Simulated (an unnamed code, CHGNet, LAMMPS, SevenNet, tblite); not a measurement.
How well does each level of theory give the elastic constant C11 of rock-salt PbSe?

Reference value: 124 GPa (measured, temperature not stated, not corrected to a static lattice; as tabulated in Oses et al. (2018), arXiv:1811.08464).

| level (code) | value (GPa) | cell (Å³/atom) | difference (%) |
|---|---|---|---|
| ionic model fan2014 (rigid ions, LAMMPS) | 131 | 28.16 | +5.6 |
| GFN2-xTB (tblite) | 106 | 28.90 | -14.5 |
| CHGNet 0.3.0 (CHGNet) | 43.3 | 30.04 | -65 |
| CHGNet-r²SCAN (CHGNet) | 44.3 | 29.53 | -64 |
| SevenNet-0 (SevenNet) | 97.2 | 30.12 | -22 |
| LDA (unnamed code) | 151 | 27.57 | +22 |
| PBE (unnamed code) | 115 | 30.05 | -7.3 |
| PBEsol (unnamed code) | 138 | 28.42 | +11.3 |
| r²SCAN (unnamed code) | 128 | 29.47 | +3.2 |

Leaving aside ionic model fan2014, which can be fitted to such values or carry a doubt: The reference's temperature isn't stated, so close values are not ranked against it. Off by more than 25 % (a bound picked here): CHGNet 0.3.0 (-65 %), CHGNet-r²SCAN (-64 %).

The reference has no zero-point or thermal correction, while the calculations are for a static lattice, so the differences are not the levels' errors alone. A static lattice is as a rule stiffer than a warm one, by over a tenth in soft solids.  Density-functional levels without +SOC have no spin–orbit coupling. GFN2-xTB: the method was fitted mainly to molecules. GFN2-xTB: the run uses a supercell at the zone centre in place of a k mesh. LDA: the solid has no gap at this level, which affects its response. Each level is taken at its own relaxed cell. Cutoffs and k meshes differ between the levels. The unnamed code's density-functional and Hartree–Fock values are scalar-relativistic unless marked +SOC, with PAW data made under PBE.

Empirical potentials (ionic model fan2014) are fitted to chosen data, which need not cover the solid at hand: agreement can be built in, and what lay outside the fit can be far off. Machine-learned potentials (CHGNet 0.3.0, CHGNet-r²SCAN, SevenNet-0) are trained on DFT data, which may include these solids.

Differences are worked out from the printed values.

The unnamed code is an electronic-structure program.
